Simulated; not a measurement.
With the unnamed program at the LDA level (PAW), Hf in the hcp (Mg type) structure (P6_3/mmc) relaxes to a = 3.121 Å, c = 4.939 Å. Hf has 12 nearest neighbours from 3.06 Å (anticuboctahedral).

Electronic character: metallic (no gap).

Measured, for comparison: V (Å³/atom) 22.30 [static lattice; 0 K; as given in K. Lejaeghere, V. Van Speybroeck, G. Van Oost et al., Critical reviews in solid state and materials sciences (2013), arXiv:1204.2733] against 20.83. The calculation is for a static lattice.

Symmetry was held in the LDA relaxation. No spin polarisation was allowed. Axis ratios of metals converge slowly with the k-mesh, so a and c are less sure than the volume. Spin–orbit coupling is left out wherever it is not named.

Potentials: the earlier of the program's two PAW sets. The files were generated under PBE; for other functionals the program regenerates the frozen cores, and for LDA and PBEsol the local potential too.
